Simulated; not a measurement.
# SiF+ (triplet): one geometry, many settings at distance Si1–F2 = 1.221 Å

What do other methods and options give for SiF+ (triplet) at this geometry, and how long do they take?

Program: an electronic-structure code, Gaussian basis. Level of theory: the settings change from run to run. These are calculated values, not measurements.

29 further runs of the same task are left out: 9 for a known fault of the program, 14 that didn't finish, 6 set aside as unsound or not needed.

## (1) What is computed

The geometry derives from a PBE0/def2-TZVP stationary point (not a proven minimum). One bond is set to the value named and the two fragments are kept rigid.

2 atoms, charge 1, spin multiplicity 3.

Atoms are counted from 1 here; the program's logs count them from 0.

Bond lengths: Si1–F2 1.221 Å.

Coordinates:

```xyz
2
FSi
Si    0.00000    0.00000    0.00000
F     0.00000    0.00000    1.22100
```

## (2) MP2 on UHF/6-31G

File in.yaml:

```yaml
crystal:
  periodic: [false, false, false]
  atoms:
    - {symbol: Si, position_ang: [0.000000, 0.000000, 0.000000]}
    - {symbol: F, position_ang: [0.000000, 0.000000, 1.221000]}
basis:
  gaussian: {orbitals: 6-31G, fitting: {mean_field: def2-universal-jkfit}}
total_charge: 1
magnetization: {spin_polarized: true, initial_magnetization: 2}
correlation: {method: mp2, electrons: valence}
accuracy: high
```

Run with:

```sh
$ dft run in.yaml --threads 1 --pin off --events-out ev --progress --plain --max-ram 2393MiB
```

Output:

```text
Functional definition: HF
  name "HF"
  cite "Fock, Z. Phys. 61, 126 (1930) doi:10.1007/BF01340294"
  parent pbe
  exchange = exact_x
  correlation = 0
205 factors; integrals over basis functions are off by at most 2.2e-3 eV
mean field evaluation 1: about -10541.2897 eV, gradient 4.4e1 eV
mean field evaluation 2: about -10545.1986 eV, gradient 2.9e1 eV
mean field evaluation 4: about -10547.6737 eV, gradient 6.8e-1 eV
mean field evaluation 8: about -10547.3472 eV, gradient 4.6e0 eV
mean field -10547.68113176 eV, -387.6201321170 hartree, gradient 5.2e-8 eV, S^2 2.003065; 2 other end points of the search recorded, 0 dependent functions left out
6 core orbitals not correlated: weight in the atoms' cores, before any rotation towards them, 0.999 or more for the frozen orbitals, at most 0.001 for the correlated occupied ones
reference -10547.68113176 eV, -387.6201321170 hartree; 6, 4 occupied and 10, 12 virtual orbitals, 205 factors
second order -3.51242936 eV of doubles, -0.00000000 eV of singles
Total energy: -10551.19356111 eV, -387.7492115151 hartree
```

It took 0.09 s on 1 thread of Arm Neoverse V2, shared host.

From the report: ⟨S²⟩ of the determinant 2.003 (pure triplet: 2.00).

## (3) CCSD on UHF/6-31G*

File in.yaml:

```yaml
crystal:
  periodic: [false, false, false]
  atoms:
    - {symbol: Si, position_ang: [0.000000, 0.000000, 0.000000]}
    - {symbol: F, position_ang: [0.000000, 0.000000, 1.221000]}
basis:
  gaussian: {orbitals: "6-31G*"}
total_charge: 1
magnetization: {spin_polarized: true, initial_magnetization: 2}
correlation: {method: ccsd, electrons: outside_noble_gas, diis_vectors: 2}
scf: {lower_state_search: off}
output: {forces: true}
```

Launched as before.

Output:

```text
Functional definition: HF
  name "HF"
  cite "Fock, Z. Phys. 61, 126 (1930) doi:10.1007/BF01340294"
  parent pbe
  exchange = exact_x
  correlation = 0
these checks for a lower state are left out or cut short: starts, cluster_reference, orbital_swaps, neighbouring_geometries, increment
295 factors; integrals over basis functions are off by at most 9.1e-4 eV
mean field evaluation 1: about -10544.9885 eV, gradient 4.5e1 eV
mean field evaluation 2: about -10545.0263 eV, gradient 4.5e1 eV
mean field evaluation 4: about -10551.5197 eV, gradient 2.3e0 eV
mean field evaluation 8: about -10551.5860 eV, gradient 2.0e-1 eV
mean field -10551.58643407 eV, -387.7636493299 hartree, gradient 2.0e-6 eV, S^2 2.001529; 0 other end points of the search recorded, 0 dependent functions left out
6 core orbitals not correlated: weight in the atoms' cores, before any rotation towards them, 0.999 or more for the frozen orbitals, at most 0.001 for the correlated occupied ones
reference -10551.58643407 eV, -387.7636493299 hartree; 6, 4 occupied and 22, 24 virtual orbitals, 295 factors
second order -5.01929474 eV of doubles, -0.00000000 eV of singles
cycle   1  -5.03107077 eV  change   -1.2e-2 eV  update   5.2e-2
cycle   2  -5.14396593 eV  change   -1.1e-1 eV  update   1.5e-2
cycle   3  -5.17556240 eV  change   -3.2e-2 eV  update   9.3e-3
cycle   4  -5.17530988 eV  change    2.5e-4 eV  update   2.4e-3
cycle   5  -5.17446978 eV  change    8.4e-4 eV  update   1.2e-3
cycle   6  -5.17387535 eV  change    5.9e-4 eV  update   3.9e-4
cycle   7  -5.17353808 eV  change    3.4e-4 eV  update   2.2e-4
cycle   8  -5.17349519 eV  change    4.3e-5 eV  update   8.0e-5
cycle   9  -5.17345505 eV  change    4.0e-5 eV  update   3.8e-5
cycle  10  -5.17345768 eV  change   -2.6e-6 eV  update   1.3e-5
cycle  11  -5.17345405 eV  change    3.6e-6 eV  update   5.0e-6
cycle  12  -5.17345380 eV  change    2.5e-7 eV  update   3.6e-6
cycle  13  -5.17345338 eV  change    4.2e-7 eV  update   1.2e-6
the calculation of the forces begins
mean field evaluation 16: about -10551.5386 eV, gradient 2.0e-1 eV
Total energy: -10556.75988745 eV, -387.9537702349 hartree
Atom 0 at     0.000000     0.000000     0.000000 Å, force    -0.000000     0.000000   -44.515536 eV/Å
Atom 1 at     0.000000     0.000000     1.221000 Å, force     0.000000    -0.000000    44.515536 eV/Å
Dipole moment:    -0.000000    -0.000000    -0.571039 e Å
Checks for a lower state left out: starts, cluster_reference, orbital_swaps, neighbouring_geometries, increment
```

Wall time 0.76 s (1 thread of Arm Neoverse V2, shared host).

From the report: ⟨S²⟩ of the determinant 2.002 (pure triplet: 2.00); correlation -5.1735 eV; T1 0.014; largest double amplitude 0.03.

## (4) HF/cc-pVDZ

File in.yaml:

```yaml
crystal:
  periodic: [false, false, false]
  atoms:
    - {symbol: Si, position_ang: [0.000000, 0.000000, 0.000000]}
    - {symbol: F, position_ang: [0.000000, 0.000000, 1.221000]}
basis:
  gaussian: {orbitals: cc-pVDZ}
total_charge: 1
magnetization: {spin_polarized: false, initial_magnetization: 2}
hamiltonian: {xc: hf}
output: {forces: true, orbitals: {seedname: orbitals}}
```

Same command.

Output:

```text
Functional definition: HF
  name "HF"
  cite "Fock, Z. Phys. 61, 126 (1930) doi:10.1007/BF01340294"
  parent pbe
  exchange = exact_x
  correlation = 0
317 factors; integrals over basis functions are off by at most 3.9e-4 eV
mean field evaluation 1: about -10544.1221 eV, gradient 6.1e1 eV
mean field evaluation 2: about -10544.1304 eV, gradient 6.1e1 eV
mean field evaluation 4: about -10550.9958 eV, gradient 3.1e0 eV
mean field evaluation 8: about -10551.0497 eV, gradient 9.6e-2 eV
mean field evaluation 16: about -10547.0520 eV, gradient 4.7e1 eV
mean field -10551.04969805 eV, -387.7439246450 hartree, gradient 5.3e-6 eV, S^2 2.000000; 0 other end points of the search recorded, 0 dependent functions left out
the calculation of the forces begins
reference -10551.04969805 eV, -387.7439246450 hartree; 12, 10 occupied and 20, 22 virtual orbitals, 317 factors
Total energy: -10551.04969805 eV, -387.7439246450 hartree
Atom 0 at     0.000000     0.000000     0.000000 Å, force     0.000000     0.000000   -44.714547 eV/Å
Atom 1 at     0.000000     0.000000     1.221000 Å, force    -0.000000    -0.000000    44.714547 eV/Å
Dipole moment:    -0.000000    -0.000000    -0.613065 e Å
```

Wall time 0.18 s (1 thread of Arm Neoverse V2, shared host).

## (5) BCCD on ROHF/cc-pVDZ

Edit in.yaml of step 4 so:

```diff
@@ -9,3 +9,3 @@
 magnetization: {spin_polarized: false, initial_magnetization: 2}
-hamiltonian: {xc: hf}
-output: {forces: true, orbitals: {seedname: orbitals}}
+hamiltonian: {pseudopotentials: {relativity: scalar}}
+correlation: {method: bccd, electrons: all}
```

The command is unchanged.

Output:

```text
Functional definition: HF
  name "HF"
  cite "Fock, Z. Phys. 61, 126 (1930) doi:10.1007/BF01340294"
  parent pbe
  exchange = exact_x
  correlation = 0
317 factors; integrals over basis functions are off by at most 3.9e-4 eV
mean field evaluation 1: about -10561.1150 eV, gradient 6.1e1 eV
mean field evaluation 2: about -10561.1232 eV, gradient 6.1e1 eV
mean field evaluation 4: about -10567.9797 eV, gradient 3.2e0 eV
mean field evaluation 8: about -10568.0350 eV, gradient 9.8e-2 eV
mean field evaluation 16: about -10568.0242 eV, gradient 4.5e-1 eV
mean field evaluation 32: about -10567.9923 eV, gradient 2.5e0 eV
mean field evaluation 64: about -10559.7050 eV, gradient 2.3e-3 eV
mean field -10568.03507701 eV, -388.3681258087 hartree, gradient 1.6e-6 eV, S^2 2.000000; 2 other end points of the search recorded, 0 dependent functions left out
mean field evaluation 96: about -10567.9843 eV, gradient 2.3e0 eV
reference -10568.03507701 eV, -388.3681258087 hartree; 12, 10 occupied and 20, 22 virtual orbitals, 317 factors
second order -5.83372905 eV of doubles, -0.01364554 eV of singles
cycle   1  -5.85119852 eV  change   -3.6e-3 eV  update   5.4e-2
cycle   2  -5.96456423 eV  change   -1.1e-1 eV  update   1.8e-2
cycle   3  -5.99954567 eV  change   -3.5e-2 eV  update   1.1e-2
cycle   4  -5.99183935 eV  change    7.7e-3 eV  update   2.9e-3
cycle   5  -5.99013327 eV  change    1.7e-3 eV  update   1.2e-3
cycle   6  -5.99064263 eV  change   -5.1e-4 eV  update   3.9e-4
cycle   7  -5.99062668 eV  change    1.6e-5 eV  update   1.6e-4
cycle   8  -5.99060493 eV  change    2.2e-5 eV  update   4.4e-5
cycle   9  -5.99061385 eV  change   -8.9e-6 eV  update   1.4e-5
Total energy: -10574.02569086 eV, -388.5882768071 hartree
Relativity: scalar
```

It took 0.76 s on 1 thread of Arm Neoverse V2, shared host.

From the report: correlation -5.9906 eV; largest double amplitude 0.04.

## (6) BCCD/cc-pVDZ

Edit in.yaml of step 5 so:

```diff
@@ -9,3 +9,4 @@
 magnetization: {spin_polarized: false, initial_magnetization: 2}
-hamiltonian: {pseudopotentials: {relativity: scalar}}
-correlation: {method: bccd, electrons: all}
+hamiltonian: {xc: {name: PBE0}}
+correlation: {method: bccd, electrons: outside_noble_gas}
+scf: {lower_state_search: light}
```

The command is unchanged.

Output:

```text
Functional definition: PBE0
  name "PBE0"
  cite "Adamo & Barone, J. Chem. Phys. 110, 6158 (1999) doi:10.1063/1.478522"
  cite "Perdew, Burke & Ernzerhof, Phys. Rev. Lett. 77, 3865 (1996) doi:10.1103/PhysRevLett.77.3865"
  parent pbe
  parameter a = 0.25
  parameter kappa = 0.804
  parameter beta = 0.06672455060314922
  exchange = (1 - a)*pbe_x(kappa = kappa, mu = beta*pi^2/3) + a*exact_x
  correlation = pbe_c(beta = beta)
317 factors; integrals over basis functions are off by at most 3.9e-4 eV
mean field evaluation 1: about -10556.5418 eV, gradient 8.7e1 eV
mean field evaluation 2: about -10556.6581 eV, gradient 8.7e1 eV
mean field evaluation 4: about -10568.2324 eV, gradient 2.2e1 eV
mean field evaluation 8: about -10569.3806 eV, gradient 9.1e-1 eV
mean field evaluation 16: about -10569.3819 eV, gradient 4.4e-7 eV
mean field evaluation 32: about -10503.2939 eV, gradient 4.3e1 eV
mean field -10569.38187237 eV, -388.4176196252 hartree, gradient 8.8e-7 eV, S^2 2.000000; 0 other end points of the search recorded, 0 dependent functions left out
mean field evaluation 64: about -10551.0784 eV, gradient 8.0e-4 eV
6 core orbitals not correlated: weight in the atoms' cores, before any rotation towards them, 0.999 or more for the frozen orbitals, at most 0.001 for the correlated occupied ones
reference -10550.79576110 eV, -387.7345926343 hartree; 6, 4 occupied and 20, 22 virtual orbitals, 317 factors
second order -5.84796581 eV of doubles, -0.17889895 eV of singles
cycle   1  -5.84543457 eV  change    1.7e-1 eV  update   6.2e-2
cycle   2  -5.96668951 eV  change   -1.2e-1 eV  update   2.3e-2
cycle   3  -6.00095894 eV  change   -3.4e-2 eV  update   6.7e-3
cycle   4  -6.00110376 eV  change   -1.4e-4 eV  update   1.7e-3
cycle   5  -6.00055296 eV  change    5.5e-4 eV  update   5.8e-4
cycle   6  -6.00058930 eV  change   -3.6e-5 eV  update   1.5e-4
cycle   7  -6.00057786 eV  change    1.1e-5 eV  update   4.7e-5
cycle   8  -6.00057203 eV  change    5.8e-6 eV  update   1.4e-5
cycle   9  -6.00057128 eV  change    7.5e-7 eV  update   5.3e-6
Total energy: -10556.79633238 eV, -387.9551095615 hartree
```

Wall time 1.3 s (1 thread of Arm Neoverse V2, shared host).

From the report: correlation -6.0006 eV; largest double amplitude 0.04.

(Part 1 of 2 ends here.)
